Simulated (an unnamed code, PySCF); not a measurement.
Zinc-blende AlP, equilibrium lattice constant a

Reference value: 5.451 Å (measured, static lattice: zero-point anharmonic expansion removed; as tabulated in Mejia-Rodriguez and Trickey (2018), arXiv:1807.09216).

```json
[
 {"level (code)": "PBE (unnamed code)", "value (Å)": "___"},
 {"level (code)": "PBE-D3(BJ) (unnamed code)", "value (Å)": "5.452"},
 {"level (code)": "PBE0 (unnamed code)", "value (Å)": "5.473"},
 {"level (code)": "Hartree–Fock (PySCF)", "value (Å)": "5.516 ± 0.02"},
 {"level (code)": "MP2 (PySCF)", "value (Å)": "5.414 ± 0.02"}
]
```

Problem. Complete the blanks.

Solution. 
- PBE (unnamed code), value (Å): 5.508

Errors against the reference: PBE +1.05 %, PBE-D3(BJ) +0.02 %, PBE0 +0.40 %, Hartree–Fock +1.19 %, MP2 -0.68 %.

Of these levels PBE-D3(BJ) (+0.02 %) comes nearest. Hartree–Fock (+1.19 %) and PBE (+1.05 %) miss by most; Hartree–Fock's bar of 0.02 Å is too wide to rank the two. Within 1 %: PBE-D3(BJ), PBE0, MP2. Of the first-principles levels, DFT without exact exchange (PBE-D3(BJ)) would do here.

A ± on a computed value is a rough bar: the spread of its extrapolation, a floor set from checks against published values, or a statistical error. Cutoffs and k meshes differ between the levels. The unnamed code's density-functional and Hartree–Fock values are scalar-relativistic unless marked +SOC, with PAW data made under PBE.

Differences are worked out from the printed values.
